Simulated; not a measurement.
Property card for TiAl

TiAl:
```yaml
crystal:
  lattice:
    - [2.82179, 0.00000, 0.00000]
    - [0.00000, 2.82179, 0.00000]
    - [0.00000, 0.00000, 4.07727]
  atoms:
    - { symbol: Ti, position: [0.50000, 0.50000, 0.50000] }
    - { symbol: Al, position: [0.00000, 0.00000, 0.00000] }
```

Space group P4/mmm (No. 123), L1₀ or tetragonal B2; conventional cell a = b = 2.8218 Å, c = 4.0773 Å, α = β = γ = 90.00°.

Method: plane-wave PAW PBE. Structure relaxed to zero pressure with the same functional. Other levels are named where they apply.

Cell and energy:

- Volume per atom: 16.23 Å³
- Density: 3.83 g/cm³
- Formation energy from the elements (no fitted shifts): -0.40 eV/atom

Electronic structure:

- Electronic character: metallic (no gap)
- Density of states at the Fermi level: 0.90 states/eV per atom (mean over ±0.08 eV)

Mechanics:

* **Bulk modulus (Birch–Murnaghan fit)**: 1130 kbar
* **Pressure derivative B′**: 3.9
* **Elastic constants (relaxed ions, GPa)**: C11 = 196, C12 = 59.8, C13 = 84.9, C33 = 169, C44 = 111, C66 = 39.9
* **Mechanical stability**: stable (all eigenvalues of C positive)
* **Hill bulk and shear moduli**: 113 and 68.1 GPa
* **Young's modulus**: 170 GPa
* **Poisson's ratio**: 0.25
* **Debye temperature from the elastic constants**: 551 K

Phonons:

* **Highest zone-centre frequency**: 301 cm⁻¹
* **Zone-centre stability**: no imaginary mode at Γ
* **Dynamical stability on the path**: stable (no imaginary branch)
* **Zero-point energy**: 43.7 meV/atom
* **Vibrational entropy at 300 K**: 24.6 J/(K·mol of atoms)

Charges:

* **Bader charges**: Ti +0.68, Al -0.68 e

Measured values beside these (the calculation is for a static lattice, so differences also hold thermal and zero-point effects unless the basis says static lattice):

```tsv
quantity	measured	PBE	basis and source
c (Å)	4.077	4.077	temperature not stated; as given in Rajendra R. Zope, Y. Mishin, Physical review. B, Condensed matter (2003), arXiv:cond-mat/0306298
ΔH_f (eV/atom)	-0.38	-0.40	temperature not stated; as given in Rajendra R. Zope, Y. Mishin, Physical review. B, Condensed matter (2003), arXiv:cond-mat/0306298
```

Symmetry was held in the PBE relaxation. The run is not spin-polarised. As this level gives no gap, shear constants depend on the k-mesh and smearing (Fermi–Dirac, 0.1 eV here). As this level gives no gap, phonon frequencies hold no LO–TO term and depend on the k-mesh and smearing (Fermi–Dirac, 0.1 eV here). Axis ratios of metals converge slowly with the k-mesh, so a and c are less sure than the volume. The references are the lowest solids computed at this level, not always the standard phases.

Potentials: the later of the program's two PAW sets.
